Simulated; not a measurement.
# BH₂ (doublet): one geometry, many settings at a displaced geometry (v1)

Aim: run BH₂ (doublet) at one geometry under a spread of methods and options, and see what each costs and gives.

Program: an electronic-structure code, Gaussian basis. Level of theory: the settings change from run to run. These are calculated values, not measurements.

35 further runs of the same task are left out: 17 that didn't finish, 18 set aside as unsound or not needed.

**1. What is computed**

The geometry is a PBE0/def2-TZVP stationary point (not a proven minimum) with its atoms shifted at random (size 0.040 Å).

3 atoms, charge 0, spin multiplicity 2.

Atoms are counted from 1 here; the program's logs count them from 0.

Bond lengths: B1–H2 1.195 Å, B1–H3 1.164 Å. Angles: H2–B1–H3 127.2°.

**2. MRCISD+Q(relaxed)(1,6)/def2-SVP**

Input file in.yaml:

```yaml
crystal:
  periodic: [false, false, false]
  atoms:
    - {symbol: B, position_ang: [-0.003638, -0.082130, 0.005101]}
    - {symbol: H, position_ang: [-0.004471, 0.410801, -1.083060]}
    - {symbol: H, position_ang: [0.043493, 0.470111, 1.028343]}
basis:
  gaussian: {orbitals: def2-SVP}
magnetization: {spin_polarized: false, initial_magnetization: 1}
correlation: {method: fic_mrcisd_q_relaxed, electrons: outside_noble_gas, active_space: {window: {electrons: 1, orbitals: 6}}}
accuracy: high
scf: {lower_state_search: full}
```

Launch:

```sh
$ dft run in.yaml --threads 1 --pin off --events-out ev --progress --plain --max-ram 2393MiB
```

What it wrote (excerpt; [...] marks lines left out):

```text
Functional definition: HF
  name "HF"
  cite "Fock, Z. Phys. 61, 126 (1930) doi:10.1007/BF01340294"
  parent pbe
[...]
474 factors; integrals over basis functions are off by at most 2.6e-9 eV
[...]
mean field -700.13485468 eV, -25.7294813410 hartree, gradient 2.6e-8 eV, S^2 0.750000; 5 other end points of the search recorded, 0 dependent functions left out
reference -700.13485468 eV, -25.7294813410 hartree; 4, 3 occupied and 20, 21 virtual orbitals, 474 factors
state -700.13485468 eV, -25.7294813410 hartree
contracted CI cycle   1: correlation 0.00000000 eV, 0.0000000000 hartree, residual 1.22e1 eV
contracted CI cycle   2: correlation -2.24718244 eV, -0.0825824316 hartree, residual 1.66e0 eV
contracted CI cycle   3: correlation -2.29795147 eV, -0.0844481590 hartree, residual 3.62e-1 eV
contracted CI cycle   4: correlation -2.30045841 eV, -0.0845402872 hartree, residual 9.06e-2 eV
contracted CI cycle   5: correlation -2.30065085 eV, -0.0845473591 hartree, residual 3.02e-2 eV
contracted CI cycle   6: correlation -2.30067675 eV, -0.0845483109 hartree, residual 1.16e-2 eV
contracted CI cycle   7: correlation -2.30067987 eV, -0.0845484256 hartree, residual 3.10e-3 eV
contracted CI cycle   8: correlation -2.30068005 eV, -0.0845484326 hartree, residual 8.62e-4 eV
contracted CI cycle   9: correlation -2.30068007 eV, -0.0845484331 hartree, residual 3.10e-4 eV
contracted CI cycle  10: correlation -2.30068007 eV, -0.0845484332 hartree, residual 9.54e-5 eV
contracted CI cycle  11: correlation -2.30068007 eV, -0.0845484332 hartree, residual 2.43e-5 eV
contracted CI cycle  12: correlation -2.30068007 eV, -0.0845484332 hartree, residual 6.13e-6 eV
contracted CI cycle  13: correlation -2.30068007 eV, -0.0845484332 hartree, residual 1.64e-6 eV
state -700.13485468 eV, -25.7294813410 hartree; corrected -702.53776057 eV, -25.8177865039 hartree
WARN: 5 active orbitals are nearly empty or full. The corrections depend on them more than the energy does, and are more stable in an active space without them
Total energy: -702.53776057 eV, -25.8177865039 hartree
```

It took 0.69 s on 1 thread of Arm Neoverse V2, shared host.

From the report: 5 determinants; active occupations 1.00, 0.00, 0.00, 0.00, 0.00, 0.00. The report marks this result as in doubt.

**3. BCCD(T) on UHF/STO-3G**

Input file in.yaml:

```yaml
crystal:
  periodic: [false, false, false]
  atoms:
    - {symbol: B, position_ang: [-0.003638, -0.082130, 0.005101]}
    - {symbol: H, position_ang: [-0.004471, 0.410801, -1.083060]}
    - {symbol: H, position_ang: [0.043493, 0.470111, 1.028343]}
basis:
  gaussian: {orbitals: STO-3G}
magnetization: {spin_polarized: true, initial_magnetization: 1}
correlation: {method: bccd_t, electrons: valence}
scf: {omitted_lower_state_checks: [cluster_reference]}
output: {forces: true}
```

Same command.

What it wrote (excerpt; [...] marks lines left out):

```text
Functional definition: HF
  name "HF"
  cite "Fock, Z. Phys. 61, 126 (1930) doi:10.1007/BF01340294"
  parent pbe
[...]
85 factors; integrals over basis functions are off by at most 1.4e-5 eV
[...]
mean field -691.42250874 eV, -25.4093085330 hartree, gradient 8.8e-7 eV, S^2 0.751657; 0 other end points of the search recorded, 0 dependent functions left out
1 core orbitals not correlated: weight in the atoms' cores, before any rotation towards them, 1.000 or more for the frozen orbitals, at most 0.000 for the correlated occupied ones
reference -691.42250874 eV, -25.4093085330 hartree; 3, 2 occupied and 3, 4 virtual orbitals, 85 factors
second order -0.64849280 eV of doubles, -0.00000000 eV of singles
cycle   1  -0.86460025 eV  change   -2.2e-1 eV  update   3.6e-2
[...]
cycle   9  -0.99446979 eV  change   -6.3e-7 eV  update   7.8e-7
perturbative correction -0.00574293 eV, -0.0002110489 hartree
[...]
Total energy: -692.42272146 eV, -25.4460656725 hartree
Atom 0 at    -0.003638    -0.082130     0.005101 Å, force    -0.043891    -0.558652    -0.858423 eV/Å
Atom 1 at    -0.004471     0.410801    -1.083060 Å, force     0.010462     0.056544     0.367696 eV/Å
Atom 2 at     0.043493     0.470111     1.028343 Å, force     0.033429     0.502108     0.490728 eV/Å
Dipole moment:    -0.001036    -0.024232     0.003247 e Å
Checks for a lower state left out: cluster_reference
```

It took 0.18 s on 1 thread of Arm Neoverse V2, shared host.

From the report: ⟨S²⟩ of the determinant 0.752 (pure doublet: 0.75); correlation -1.0002 eV; largest double amplitude 0.06.

**4. CASSCF(1,4)/cc-pVDZ**

Input file in.yaml:

```yaml
crystal:
  periodic: [false, false, false]
  atoms:
    - {symbol: B, position_ang: [-0.003638, -0.082130, 0.005101]}
    - {symbol: H, position_ang: [-0.004471, 0.410801, -1.083060]}
    - {symbol: H, position_ang: [0.043493, 0.470111, 1.028343]}
basis:
  gaussian: {orbitals: cc-pVDZ}
magnetization: {spin_polarized: false, initial_magnetization: 1}
correlation: {active_space: {window: {electrons: 1, orbitals: 4}}}
```

The command is unchanged.

What it wrote:

```text
Functional definition: HF
  name "HF"
  cite "Fock, Z. Phys. 61, 126 (1930) doi:10.1007/BF01340294"
  parent pbe
  exchange = exact_x
  correlation = 0
219 factors; integrals over basis functions are off by at most 1.2e-3 eV
mean field evaluation 1: about -700.0642 eV, gradient 8.8e0 eV
mean field evaluation 2: about -700.0641 eV, gradient 8.8e0 eV
mean field evaluation 4: about -700.7258 eV, gradient 3.3e-1 eV
mean field evaluation 8: about -700.7274 eV, gradient 1.4e-4 eV
mean field evaluation 16: about -700.7260 eV, gradient 3.0e-1 eV
mean field -700.72742016 eV, -25.7512577208 hartree, gradient 1.8e-6 eV, S^2 0.750000; 2 other end points of the search recorded, 0 dependent functions left out
reference -700.72742016 eV, -25.7512577208 hartree; 4, 3 occupied and 20, 21 virtual orbitals, 219 factors
state -700.72742016 eV, -25.7512577208 hartree
Total energy: -700.72742016 eV, -25.7512577208 hartree
```

Wall time 0.09 s (1 thread of Arm Neoverse V2, shared host).

From the report: 4 determinants; active occupations 1.00, 0.00, 0.00, 0.00. 

**5. NEVPT4(SD)(1,7)/cc-pVDZ**

in.yaml: that of step 4 with these lines changed.

```diff
@@ -9,2 +9,3 @@
 magnetization: {spin_polarized: false, initial_magnetization: 1}
-correlation: {active_space: {window: {electrons: 1, orbitals: 4}}}
+correlation: {method: fic_nevpt4_sd, electrons: outside_noble_gas, active_space: {window: {electrons: 1, orbitals: 7}, states: [{multiplicity: 2, weights: [0.5, 0.5, 0.5]}], root: 2}}
+scf: {lower_state_search: off}
```

Launched as before.

What it wrote (excerpt; [...] marks lines left out):

```text
Functional definition: HF
  name "HF"
  cite "Fock, Z. Phys. 61, 126 (1930) doi:10.1007/BF01340294"
  parent pbe
[...]
415 factors; integrals over basis functions are off by at most 1.6e-7 eV
[...]
mean field -700.72742049 eV, -25.7512577330 hartree, gradient 1.8e-6 eV, S^2 0.750000; 0 other end points of the search recorded, 0 dependent functions left out
reference -700.72742049 eV, -25.7512577330 hartree; 4, 3 occupied and 20, 21 virtual orbitals, 415 factors
state -700.56744817 eV, -25.7453788584 hartree
state -699.21774541 eV, -25.6957781969 hartree
state -692.22787161 eV, -25.4389050729 hartree
state -700.56744817 eV, -25.7453788584 hartree; corrected -703.09160036 eV, -25.8381397405 hartree
state -699.21774541 eV, -25.6957781969 hartree; corrected -701.80560887 eV, -25.7908804252 hartree
state -692.22787161 eV, -25.4389050729 hartree; corrected -695.06767778 eV, -25.5432660248 hartree
WARN: 4 active orbitals are nearly empty or full. The corrections depend on them more than the energy does, and are more stable in an active space without them
Total energy: -695.06767778 eV, -25.5432660248 hartree
Checks for a lower state left out: stability, starts, cluster_reference, orbital_swaps, neighbouring_geometries, increment
```

Run time: 0.78 s. Hardware: 1 thread of Arm Neoverse V2, shared host.

From the report: 5 determinants; active occupations (of the averaged states) 0.33, 0.33, 0.33, 0.00, 0.00, 0.00, 0.00. The report marks this result as in doubt.

**6. CCSDT(Q)/B on UHF/cc-pVDZ**

Input file in.yaml:

```yaml
crystal:
  periodic: [false, false, false]
  atoms:
    - {symbol: B, position_ang: [-0.003638, -0.082130, 0.005101]}
    - {symbol: H, position_ang: [-0.004471, 0.410801, -1.083060]}
    - {symbol: H, position_ang: [0.043493, 0.470111, 1.028343]}
basis:
  gaussian: {orbitals: cc-pVDZ}
magnetization: {spin_polarized: true, initial_magnetization: 1}
correlation: {method: ccsdt_q_b, electrons: all}
```

The command is unchanged.

What it wrote:

```text
Functional definition: HF
  name "HF"
  cite "Fock, Z. Phys. 61, 126 (1930) doi:10.1007/BF01340294"
  parent pbe
  exchange = exact_x
  correlation = 0
415 factors; integrals over basis functions are off by at most 1.6e-7 eV
mean field evaluation 1: about -700.0897 eV, gradient 7.3e0 eV
mean field evaluation 2: about -700.0897 eV, gradient 7.3e0 eV
mean field evaluation 4: about -700.7520 eV, gradient 6.5e-1 eV
mean field evaluation 8: about -700.7615 eV, gradient 3.1e-3 eV
mean field evaluation 16: about -700.7617 eV, gradient 2.0e-2 eV
mean field evaluation 32: about -700.7587 eV, gradient 3.3e-1 eV
mean field -700.76147050 eV, -25.7525090478 hartree, gradient 3.5e-6 eV, S^2 0.753028; 4 other end points of the search recorded, 0 dependent functions left out
determinant -700.76147050 eV, -25.7525090478 hartree, with singles and doubles -703.13728782 eV, -25.8398187237 hartree
determinant -699.36580813 eV, -25.7012194016 hartree, with singles and doubles -701.86021993 eV, -25.7928873445 hartree
reference -700.76147050 eV, -25.7525090478 hartree; 4, 3 occupied and 20, 21 virtual orbitals, 415 factors
second order -1.84169661 eV of doubles, -0.00000000 eV of singles
cycle   1  -2.23112473 eV  change   -3.9e-1 eV  update   4.4e-2
cycle   2  -2.40448034 eV  change   -1.7e-1 eV  update   1.7e-2
cycle   3  -2.41677534 eV  change   -1.2e-2 eV  update   5.3e-3
cycle   4  -2.41813743 eV  change   -1.4e-3 eV  update   1.8e-3
cycle   5  -2.41737347 eV  change    7.6e-4 eV  update   5.7e-4
cycle   6  -2.41751263 eV  change   -1.4e-4 eV  update   1.8e-4
cycle   7  -2.41760035 eV  change   -8.8e-5 eV  update   6.3e-5
cycle   8  -2.41756413 eV  change    3.6e-5 eV  update   2.4e-5
cycle   9  -2.41756403 eV  change    9.4e-8 eV  update   8.4e-6
cycle  10  -2.41756658 eV  change   -2.6e-6 eV  update   2.8e-6
cycle  11  -2.41756629 eV  change    3.0e-7 eV  update   1.1e-6
cycle  12  -2.41756603 eV  change    2.6e-7 eV  update   4.5e-7
perturbative correction -0.00049177 eV, -0.0000180722 hartree
Total energy: -703.17952830 eV, -25.8413710327 hartree
```

Run time: 2 s. Hardware: 1 thread of Arm Neoverse V2, shared host.

From the report: ⟨S²⟩ of the determinant 0.753 (pure doublet: 0.75); correlation -2.4181 eV; T1 0.007; largest double amplitude 0.05.

**7. MP2 on ROHF/STO-3G**

Input file in.yaml:

```yaml
crystal:
  periodic: [false, false, false]
  atoms:
    - {symbol: B, position_ang: [-0.003638, -0.082130, 0.005101]}
    - {symbol: H, position_ang: [-0.004471, 0.410801, -1.083060]}
    - {symbol: H, position_ang: [0.043493, 0.470111, 1.028343]}
basis:
  gaussian: {orbitals: STO-3G}
magnetization: {spin_polarized: false, initial_magnetization: 1}
hamiltonian: {pseudopotentials: {relativity: scalar}}
correlation: {method: mp2, electrons: all}
accuracy: high
```

The command is unchanged.

What it wrote:

```text
Functional definition: HF
  name "HF"
  cite "Fock, Z. Phys. 61, 126 (1930) doi:10.1007/BF01340294"
  parent pbe
  exchange = exact_x
  correlation = 0
92 factors; integrals over basis functions are off by at most 1.4e-8 eV
mean field evaluation 1: about -690.7544 eV, gradient 8.6e0 eV
mean field evaluation 2: about -690.7551 eV, gradient 8.5e0 eV
mean field evaluation 4: about -691.5444 eV, gradient 2.1e-1 eV
mean field evaluation 8: about -691.5445 eV, gradient 1.5e-5 eV
mean field -691.54453764 eV, -25.4137930124 hartree, gradient 3.1e-8 eV, S^2 0.750000; 0 other end points of the search recorded, 0 dependent functions left out
mean field evaluation 16: about -691.5547 eV, gradient 3.2e-1 eV
reference -691.54453764 eV, -25.4137930124 hartree; 4, 3 occupied and 3, 4 virtual orbitals, 92 factors
second order -0.66080913 eV of doubles, -0.00461276 eV of singles
Total energy: -692.20995952 eV, -25.4382468156 hartree
Relativity: scalar
```

Run time: 0.06 s. Hardware: 1 thread of Arm Neoverse V2, shared host.

**8. MP2 on UHF/aug-cc-pVDZ**

Input file in.yaml:

```yaml
crystal:
  periodic: [false, false, false]
  atoms:
    - {symbol: B, position_ang: [-0.003638, -0.082130, 0.005101]}
    - {symbol: H, position_ang: [-0.004471, 0.410801, -1.083060]}
    - {symbol: H, position_ang: [0.043493, 0.470111, 1.028343]}
basis:
  gaussian: {orbitals: aug-cc-pVDZ, fitting: {mean_field: def2-universal-jkfit}, point_charges: [{charge: -0.50, position_ang: [3.197, 0.155, -0.135]}]}
magnetization: {spin_polarized: true, initial_magnetization: 1}
correlation: {method: mp2, electrons: all}
scf: {lower_state_search: off}
```

Same command.

What it wrote:

```text
Functional definition: HF
  name "HF"
  cite "Fock, Z. Phys. 61, 126 (1930) doi:10.1007/BF01340294"
  parent pbe
  exchange = exact_x
  correlation = 0
these checks for a lower state are left out or cut short: stability, starts, cluster_reference, orbital_swaps, neighbouring_geometries, increment
111 factors; integrals over basis functions are off by at most 2.8e-1 eV
mean field evaluation 1: about -700.2237 eV, gradient 7.2e0 eV
mean field evaluation 2: about -700.8151 eV, gradient 2.6e0 eV
mean field evaluation 4: about -700.9342 eV, gradient 2.4e-1 eV
mean field -700.93557819 eV, -25.7589073873 hartree, gradient 3.0e-6 eV, S^2 0.753537; 0 other end points of the search recorded, 0 dependent functions left out
reference -700.93557819 eV, -25.7589073873 hartree; 4, 3 occupied and 37, 38 virtual orbitals, 111 factors
second order -1.90967126 eV of doubles, -0.00000000 eV of singles
Total energy: -702.84524946 eV, -25.8290865119 hartree
Checks for a lower state left out: stability, starts, cluster_reference, orbital_swaps, neighbouring_geometries, increment
```

Wall time 0.06 s (1 thread of Arm Neoverse V2, shared host).

From the report: ⟨S²⟩ of the determinant 0.754 (pure doublet: 0.75).

**9. CCSDT on ROHF/STO-3G**

Input file in.yaml:

```yaml
crystal:
  periodic: [false, false, false]
  atoms:
    - {symbol: B, position_ang: [-0.003638, -0.082130, 0.005101]}
    - {symbol: H, position_ang: [-0.004471, 0.410801, -1.083060]}
    - {symbol: H, position_ang: [0.043493, 0.470111, 1.028343]}
basis:
  gaussian: {orbitals: STO-3G, fitting: {mean_field: def2-universal-jkfit}}
magnetization: {spin_polarized: false, initial_magnetization: 1}
correlation: {method: ccsdt, electrons: all}
output: {forces: true}
```

The command is unchanged.

What it wrote (excerpt; [...] marks lines left out):

```text
Functional definition: HF
  name "HF"
  cite "Fock, Z. Phys. 61, 126 (1930) doi:10.1007/BF01340294"
  parent pbe
[...]
111 factors; integrals over basis functions are off by at most 3.5e-3 eV
[...]
mean field -691.41469850 eV, -25.4090215121 hartree, gradient 5.6e-7 eV, S^2 0.750000; 1 other end points of the search recorded, 0 dependent functions left out
determinant -691.41469850 eV, -25.4090215121 hartree, with singles and doubles -692.43028454 eV, -25.4463436107 hartree
determinant -689.53941277 eV, -25.3401060327 hartree, with singles and doubles -690.81843874 eV, -25.3871093702 hartree
reference -691.41469850 eV, -25.4090215121 hartree; 4, 3 occupied and 3, 4 virtual orbitals, 111 factors
second order -0.66018928 eV of doubles, -0.00463158 eV of singles
cycle   1  -0.88396209 eV  change   -2.2e-1 eV  update   3.7e-2
[...]
cycle  11  -1.02544044 eV  change   -1.5e-9 eV  update   1.7e-7
[...]
Total energy: -692.44013894 eV, -25.4467057531 hartree
Atom 0 at    -0.003638    -0.082130     0.005101 Å, force    -0.044211    -0.565855    -0.858043 eV/Å
Atom 1 at    -0.004471     0.410801    -1.083060 Å, force     0.010524     0.060009     0.363237 eV/Å
Atom 2 at     0.043493     0.470111     1.028343 Å, force     0.033687     0.505846     0.494807 eV/Å
Dipole moment:    -0.001034    -0.024189     0.003239 e Å
```

Run time: 0.39 s. Hardware: 1 thread of Arm Neoverse V2, shared host.

From the report: correlation -1.0254 eV; T1 0.006; largest double amplitude 0.06.

**10. CCSDT(Q)/B/6-31G**

Input file in.yaml:

```yaml
crystal:
  periodic: [false, false, false]
  atoms:
    - {symbol: B, position_ang: [-0.003638, -0.082130, 0.005101]}
    - {symbol: H, position_ang: [-0.004471, 0.410801, -1.083060]}
    - {symbol: H, position_ang: [0.043493, 0.470111, 1.028343]}
basis:
  gaussian: {orbitals: 6-31G, point_charges: [{charge: 1.00, position_ang: [3.449, -0.610, 0.569]}]}
magnetization: {spin_polarized: true, initial_magnetization: 1}
hamiltonian: {xc: {name: r2SCAN}}
correlation: {method: ccsdt_q_b, electrons: outside_noble_gas, diis_vectors: 2}
output: {forces: true}
```

Same command.

What it wrote (excerpt; [...] marks lines left out):

```text
Functional definition: r2SCAN
  name "r2SCAN"
  cite "Furness, Kaplan, Ning, Perdew & Sun, J. Phys. Chem. Lett. 11, 8208 (2020) doi:10.1021/acs.jpclett.0c02405"
  cite "Furness, Kaplan, Ning, Perdew & Sun, J. Phys. Chem. Lett. 11, 9248 (2020) doi:10.1021/acs.jpclett.0c03077"
  parent r2scan
[...]
286 factors; integrals over basis functions are off by at most 8.9e-8 eV
[...]
mean field -704.71761170 eV, -25.8978945553 hartree, gradient 9.0e-6 eV, S^2 0.751364; 2 other end points of the search recorded, 0 dependent functions left out
1 core orbitals not correlated: weight in the atoms' cores, before any rotation towards them, 1.000 or more for the frozen orbitals, at most 0.000 for the correlated occupied ones
reference -700.30245382 eV, -25.7356404958 hartree; 3, 2 occupied and 9, 10 virtual orbitals, 286 factors
second order -1.06032912 eV of doubles, -0.01977774 eV of singles
cycle   1  -1.34170296 eV  change   -2.6e-1 eV  update   3.8e-2
[...]
cycle  17  -1.48141530 eV  change   -1.9e-7 eV  update   4.2e-7
perturbative correction -0.00027947 eV, -0.0000102702 hartree
[...]
Total energy: -701.78414858 eV, -25.7900917739 hartree
Atom 0 at    -0.003638    -0.082130     0.005101 Å, force     0.383335    -0.386756    -0.817243 eV/Å
Atom 1 at    -0.004471     0.410801    -1.083060 Å, force    -0.232110    -0.010737    -0.203122 eV/Å
Atom 2 at     0.043493     0.470111     1.028343 Å, force    -0.137076     0.456629     1.003899 eV/Å
Dipole moment:    -0.135739     0.079635    -0.020314 e Å
```

It took 3.3 s on 1 thread of Arm Neoverse V2, shared host.

From the report: ⟨S²⟩ of the determinant 0.751 (pure doublet: 0.75); correlation -1.4817 eV; T1 0.009; largest double amplitude 0.06. The orbitals are Kohn-Sham ones, so correlation energy and T1 don't compare with those on Hartree-Fock orbitals.

**11. The runs in one table**

 † marks a result that the program doubts.

```csv
level,correlated,functions,energy (eV),time
"MRCISD+Q(relaxed)(1,6)/def2-SVP †",outside noble gas,24,-702.5378,0.69 s
BCCD(T) on UHF/STO-3G,valence,7,-692.4227,0.18 s
"CASSCF(1,4)/cc-pVDZ",,24,-700.7274,0.09 s
"NEVPT4(SD)(1,7)/cc-pVDZ (excited root 2 of an average) †",outside noble gas,24,-695.0677,0.78 s
CCSDT(Q)/B on UHF/cc-pVDZ,all,24,-703.1795,2 s
MP2 on ROHF/STO-3G (relativity set),all,7,-692.2100,0.06 s
MP2 on UHF/aug-cc-pVDZ (beside a point charge),all,41,-702.8452,0.06 s
CCSDT on ROHF/STO-3G,all,7,-692.4401,0.39 s
"CCSDT(Q)/B/6-31G (beside a point charge, on r2SCAN orbitals)",outside noble gas,13,-701.7841,3.3 s
```

**12. Summary of results**

| quantity | value |
| --- | --- |
| runs | 9 |
| quickest | MP2 on ROHF/STO-3G (relativity set), 0.06 s |
| slowest | CCSDT(Q)/B/6-31G (beside a point charge, on r2SCAN orbitals), 3.3 s |

In words: Total energies in different bases, with other cores or another treatment of relativity can't be set against each other. CCSDT(Q)/B/6-31G (beside a point charge, on r2SCAN orbitals) took 55 times as long as MP2 on ROHF/STO-3G (relativity set); the jobs differ in more than the method.
